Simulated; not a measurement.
Task: SrTe (rock salt, Fm-3m) is relaxed with LDA in a plane-wave PAW code. What lattice parameters of the conventional cell result?

Result: a = 6.526 Å.

Task: Is it a metal or does it have a gap at this level?

Result: A gap of 1.44 eV, indirect.

Measured, for comparison: a (Å) 6.659 [temperature not stated; as given in S. C. Rakesh Roshan, N. Yedukondalu, Rajmohan Muthaiah et al., ACS Applied Energy Materials (2021), arXiv:2110.13857] against 6.526. The calculation is for a static lattice.

The cell was relaxed with LDA under the symmetry of its start. Scalar-relativistic: spin–orbit coupling is off unless named, which matters more the heavier the elements.

Potentials: the later of the program's two PAW sets.
